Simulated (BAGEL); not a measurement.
# C2H4O (oxirane) at HF/def2-SVPD (density fitting with qzvpp-jkfit)

Aim: the vertical electron affinity of C2H4O (oxirane) at HF/def2-SVPD (density fitting with qzvpp-jkfit), from 2 runs. 

The calculation is run with BAGEL 1.2.2.

2 further runs of the same task are left out: 1 that didn't finish, 1 set aside as unsound or not needed. Runs told in other sessions of the task aren't counted.

**Experimental background.**

NIST CCCBDB quotes, for the gas: dipole moment 1.89 D.

The results are compared with them further down.

## Step 1: The molecule

C2H4O: 7 atoms, total charge 0, spin state singlet. As SMILES, `C1CO1`. The coordinates come from a PBE0-D4/def2-TZVP relaxation.

Bond lengths: C1–C2 1.458 Å, C1–O3 1.416 Å, C2–O3 1.416 Å, C1–H4 1.087 Å, C1–H5 1.087 Å, C2–H6 1.087 Å, C2–H7 1.087 Å. Some angles: C1–C2–O3 59.0°, C2–C1–O3 59.0°, C1–O3–C2 62.0°, C1–C2–H6 119.5°, C1–C2–H7 119.5°, O3–C2–H6 115.3°, O3–C2–H7 115.3°, C2–C1–H4 119.5°, C2–C1–H5 119.5°, O3–C1–H4 115.3°.

## Step 2: The energy at HF/def2-SVPD (density fitting with qzvpp-jkfit)

File calc.json:

```json
{ "bagel" : [

{
  "title" : "molecule",
  "basis" : "def2-svpd.json",
  "df_basis" : "qzvpp-jkfit",
  "angstrom" : true,
  "geometry" : [
    { "atom" : "C", "xyz" : [   -0.604500,   -0.272900,   -0.303700 ] },
    { "atom" : "C", "xyz" : [    0.650000,    0.164200,    0.297000 ] },
    { "atom" : "O", "xyz" : [   -0.339900,    1.100600,   -0.086300 ] },
    { "atom" : "H", "xyz" : [   -0.619200,   -0.584700,   -1.344900 ] },
    { "atom" : "H", "xyz" : [   -1.378400,   -0.703100,    0.326900 ] },
    { "atom" : "H", "xyz" : [    0.797000,    0.054800,    1.368500 ] },
    { "atom" : "H", "xyz" : [    1.556200,    0.173200,   -0.303300 ] }
  ]
},
{ "title" : "hf" },
{ "title" : "print", "file" : "orbitals.molden", "orbitals" : true }

]}
```

The basis set def2-SVPD is read from a file made from the Basis Set Exchange's data (not shown).

Started as:

```bash
$ BAGEL_NUM_THREADS=1 BAGEL calc.json > calc.out
```

Standard output:

```text
* using 1 threads per process

  ===============================================================
  ===============================================================

  *** Geometry ***

  { "atom" : "C", "xyz" : [     -1.142339,     -0.515706,     -0.573910 ] },
  { "atom" : "C", "xyz" : [      1.228322,      0.310293,      0.561249 ] },
  { "atom" : "O", "xyz" : [     -0.642318,      2.079833,     -0.163083 ] },
  { "atom" : "H", "xyz" : [     -1.170118,     -1.104923,     -2.541493 ] },
  { "atom" : "H", "xyz" : [     -2.604798,     -1.328666,      0.617751 ] },
  { "atom" : "H", "xyz" : [      1.506112,      0.103557,      2.586090 ] },
  { "atom" : "H", "xyz" : [      2.940792,      0.327301,     -0.573154 ] },

  Number of auxiliary basis functions:      299

  Since a DF basis is specified, we compute 2- and 3-index integrals:
    o Being stored without compression. Storage requirement is 0.022 GB

  Number of basis functions:       95
  Number of electrons      :       24

    * METHOD: MOLECULE                             0.10

  *** RHF ***

  === Nuclear Repulsion ===
    75.7073980979

      * DIIS with orbital gradients will be used.

  === RHF iteration (def2-svpd.json) ===
      0       -152.61478670          0.01795546           0.03
      1       -152.70553248          0.01294967           0.03
      2       -152.75939749          0.00182396           0.03
      3       -152.76087596          0.00059086           0.03
      4       -152.76098418          0.00008590           0.03
      5       -152.76098943          0.00002293           0.03
      6       -152.76098992          0.00000548           0.03
      7       -152.76098995          0.00000198           0.03
      8       -152.76098996          0.00000060           0.03
      9       -152.76098996          0.00000014           0.03
     10       -152.76098996          0.00000003           0.03
     11       -152.76098996          0.00000001           0.03
    * SCF iteration converged.

    * Permanent dipole moment:
           (   -0.263007,     0.837646,    -0.060150) a.u.

    * METHOD: HF                                   0.42

    * METHOD: PRINT                                0.02

  ===============================================================
```

Run time: 0.66 s. Hardware: 1 thread of Arm Neoverse V1, shared host.

## Step 3: The doublet anion

calc.json: that of step 2 with these lines changed.

```diff
@@ -17,3 +17,3 @@
 },
-{ "title" : "hf" },
+{ "title" : "uhf", "charge" : -1, "nopen" : 1 },
 { "title" : "print", "file" : "orbitals.molden", "orbitals" : true }
```

The basis set def2-SVPD is read from a file made from the Basis Set Exchange's data (not shown).

Started as:

```bash
$ BAGEL_NUM_THREADS=1 BAGEL calc.json > calc.out
```

Standard output:

```text
* using 1 threads per process

  ===============================================================
  ===============================================================

  *** Geometry ***

  { "atom" : "C", "xyz" : [     -1.142339,     -0.515706,     -0.573910 ] },
  { "atom" : "C", "xyz" : [      1.228322,      0.310293,      0.561249 ] },
  { "atom" : "O", "xyz" : [     -0.642318,      2.079833,     -0.163083 ] },
  { "atom" : "H", "xyz" : [     -1.170118,     -1.104923,     -2.541493 ] },
  { "atom" : "H", "xyz" : [     -2.604798,     -1.328666,      0.617751 ] },
  { "atom" : "H", "xyz" : [      1.506112,      0.103557,      2.586090 ] },
  { "atom" : "H", "xyz" : [      2.940792,      0.327301,     -0.573154 ] },

  Number of auxiliary basis functions:      299

  Since a DF basis is specified, we compute 2- and 3-index integrals:
    o Being stored without compression. Storage requirement is 0.022 GB

  Number of basis functions:       95
  Number of electrons      :       24

    * METHOD: MOLECULE                             0.10

  *** Open-shell HF ***

  === Nuclear Repulsion ===
    75.7073980979

      * DIIS with orbital gradients will be used.

  === UHF iteration (def2-svpd.json) ===
      0       -152.26548672          0.04799796           0.06
      1       -152.37955271          0.05605530           0.06
      2       -152.48316718          0.03655177           0.06
      3       -152.64014608          0.00571701           0.06
      4       -152.65087811          0.00234617           0.06
      5       -152.65561584          0.00103745           0.06
      6       -152.65940465          0.00068043           0.06
      7       -152.66070350          0.00040626           0.06
      8       -152.66134266          0.00015069           0.06
      9       -152.66135221          0.00006178           0.06
     10       -152.66135322          0.00001560           0.06
     11       -152.66135346          0.00000301           0.06
     12       -152.66135354          0.00000096           0.06
     13       -152.66135357          0.00000040           0.06
     14       -152.66135359          0.00000025           0.06
     15       -152.66135360          0.00000015           0.06
     16       -152.66135360          0.00000009           0.06
     17       -152.66135360          0.00000007           0.06
     18       -152.66135360          0.00000006           0.06
     19       -152.66135360          0.00000006           0.06
     20       -152.66135360          0.00000005           0.06
     21       -152.66135360          0.00000004           0.06
     22       -152.66135360          0.00000004           0.06
     23       -152.66135360          0.00000002           0.06
     24       -152.66135360          0.00000001           0.06
     25       -152.66135360          0.00000001           0.06
    * SCF iteration converged.

    * S^2 (UHF) is 0.7506

    * Permanent dipole moment:
           (    0.306436,    -0.978816,     0.069956) a.u.

    * METHOD: UHF                                  1.67

    * METHOD: PRINT                                0.02

  ===============================================================
```

Wall time 1.9 s (1 thread of Arm Neoverse V1, shared host).

## Step 4: Results

Level: HF/def2-SVPD (density fitting with qzvpp-jkfit).

```
                                         quantity          value
                      singlet C2H4O: total energy  -152.76099 Eh
                     singlet C2H4O: dipole moment         2.24 D
                       singlet C2H4O: HOMO energy      -12.37 eV
                       singlet C2H4O: LUMO energy        2.76 eV
                     singlet C2H4O: HOMO–LUMO gap       15.12 eV
                      doublet anion: total energy  -152.66135 Eh
                              doublet anion: ⟨S²⟩          0.751
vertical electron affinity (to the doublet anion)      -2.711 eV
```

What this shows: The anion lies 2.71 eV (262 kJ/mol) above the neutral: the electron isn't bound at this level, and such a value depends on the basis. Hartree–Fock misses the correlation that binds many anions. At HF/def2-SVPD: Experiment gives 1.89 D for the dipole moment (NIST CCCBDB), so the computed value is 0.35 D (18 %) too high.
